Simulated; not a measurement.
**Ni: computed property card**

Ni:
```yaml
crystal:
  lattice:
    - [0.00000, 1.74022, 1.74022]
    - [1.74022, 0.00000, 1.74022]
    - [1.74022, 1.74022, 0.00000]
  atoms:
    - { symbol: Ni, position: [0.00000, 0.00000, 0.00000], spin: 0.8 }
```

Space group Fm-3m (No. 225), fcc (Cu type); conventional cell a = b = c = 3.4804 Å, α = β = γ = 90.00°.

Method: r²SCAN (plane waves, PAW). Structure relaxed to zero pressure with the same functional. Other levels are named where they apply.

Cell and energy:

```yaml
volume_per_atom: 10.54 Å³
density: 9.25 g/cm³
```

Electronic structure:

```yaml
electronic_character: metallic (no gap)
Density of states at the Fermi level: 1.2 states/eV per atom (mean over ±0.08 eV)
```

Magnetism:

```yaml
magnetic_order: ferromagnetic
net_moment: 0.75 μB per atom
```

Measured values beside these (the calculation is for a static lattice, so differences also hold thermal and zero-point effects unless the basis says static lattice):

```tsv
quantity	measured	r²SCAN	basis and source
a (Å)	3.508	3.480	static lattice; 0 K; static lattice: zero-point anharmonic expansion removed; as given in Daniel Mejia-Rodriguez, S. B. Trickey, Physical review. B. (2018), arXiv:1807.09216
```

Symmetry was held in the r²SCAN relaxation. Magnetic state: ferromagnetic, chosen from 3 collinear starts compared on coarse meshes (ties went to the first, and starts can fall back to one state), not a proven ground state. Textbook magnetic order: ferromagnetic. Other orbital occupations within this spin state were not tried. For itinerant 3d metals, meta-GGAs of the SCAN family and hybrids are commonly reported to give too large moments.

Potentials: the earlier of the program's two PAW sets. The files were generated under PBE; for other functionals the program regenerates the frozen cores, and for LDA and PBEsol the local potential too.
